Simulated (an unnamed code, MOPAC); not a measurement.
# How well does each level of theory give the band gap of chalcopyrite ZnSiP2?

Reference value: 2.1 eV (measured, temperature not stated, no zero-point or thermal correction, single crystal, optical, our sources range from 2.07 to 2.30; as tabulated in Martinez et al. (2015), arXiv:1506.05371).

```csv
level (code),value (eV),cell (Å³/atom),difference (eV)
PM3 semi-empirical Hartree-Fock (MOPAC),3.47,19.24,+1.37
LDA (unnamed code),1.13 (direct),19.01,-0.97
PBE (unnamed code),1.36 (direct),19.34,-0.74
PBE-D4 (unnamed code),1.28 (direct),18.68,-0.82
PBEsol-D3(BJ) (unnamed code),1.10 (direct),18.21,-1.00
r²SCAN+rVV10 (unnamed code),1.49 (direct),18.77,-0.61
```

Leaving aside PM3 semi-empirical Hartree-Fock (MOPAC) (doubt noted below): Of the ranked levels r²SCAN+rVV10 (-0.61 eV) comes nearest. Once the reference is moved by up to 0.20 eV (a margin picked here for doubts on the reference and the settings, and for temperature and zero-point motion) and values within 0.03 eV count as equal, the farthest can be PBEsol-D3(BJ) (-1.00 eV) or LDA (-0.97 eV). Every level misses the reference by more than 0.3 eV. Even the nearest is off by 0.61 eV. All 5 levels lie below the reference.

Semilocal Kohn–Sham gaps run low as a rule, and all computed gaps are for a static lattice, while measured ones hold electron–phonon shifts unless said otherwise.  PM3 semi-empirical Hartree-Fock (MOPAC): the gap is read on the k mesh or supercell of the run alone and can be too large. PM3 semi-empirical Hartree-Fock (MOPAC): the method was fitted mainly to molecules. PM3 semi-empirical Hartree-Fock (MOPAC): gaps of these semi-empirical methods are Hartree–Fock-like level differences, and their formation enthalpies are fitted 298 K values. Values are at the level's own equilibrium cell; LDA at the measured cell (atoms relaxed with PBEsol). Cutoffs differ between the levels. The unnamed code's density-functional and Hartree–Fock values are scalar-relativistic unless marked +SOC, with PAW data made under PBE.

Differences are worked out from the printed values.

The unnamed code is a quantum-chemistry and plane-wave program.
